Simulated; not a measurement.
In plane-wave PAW PBE, Ti in the hcp (Mg type) structure (P6_3/mmc) relaxes to a = 2.939 Å, c = 4.648 Å. Ti has 12 nearest neighbours from 2.88 Å (anticuboctahedral).

Electronic character: metallic (no gap).

An equation-of-state fit gives a bulk modulus of 112 GPa.

Measured, for comparison: V (Å³/atom) 17.50 [static lattice; 0 K; as given in K. Lejaeghere, V. Van Speybroeck, G. Van Oost et al., Critical reviews in solid state and materials sciences (2013), arXiv:1204.2733] against 17.39; B₀ (GPa) 108 [static lattice; 0 K; as given in Vázquez-Parga, Fernández-Martínez, Viñes, J. Chem. Theory Comput. (2023), doi:10.1021/acs.jctc.3c00612] against 112. The calculation is for a static lattice.

The cell was relaxed with PBE under the symmetry of its start. The run is not spin-polarised. Axis ratios of metals converge slowly with the k-mesh, so a and c are less sure than the volume.

Potentials: the earlier of the program's two PAW sets.
